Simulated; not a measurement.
Task: GaSe in space group P6_3/mmc (No. 194; Ga on 4f, Se on 4f) is relaxed with the unnamed program at the PBE level (PAW). What lattice parameters of the conventional cell result?

Result: a = 3.816 Å, c = 18.217 Å.

Task: Give the free coordinates with the occupied sites.

Result: In one choice of origin and axes:

```json
[
 {"atom": "Ga", "site": "4f", "symmetry": "3m.", "x": "0.3333", "y": "0.6667", "z": "0.1822"},
 {"atom": "Se", "site": "4f", "symmetry": "3m.", "x": "0.6667", "y": "0.3333", "z": "0.1179"}
]
```

Task: Is it a metal or does it have a gap at this level?

Result: A gap of 1.34 eV.

Measured, for comparison: gap (eV) 2.02 [temperature not stated; as given in Sangtae Kim, Miso Lee, Changho Hong et al., Scientific Data (2020), doi:10.1038/s41597-020-00723-8] against 1.34 (no spin–orbit coupling). The calculation is for a static lattice.

The cell was relaxed with PBE under the symmetry of its start. The volume lies over 15 % above that of the usual cell of this phase: another minimum, or an error of the functional. A crystal of weakly bound layers computed without a dispersion correction: the cell and the soft elastic constants depend strongly on that. Spin–orbit coupling is left out wherever it is not named.

Potentials: the later of the program's two PAW sets.
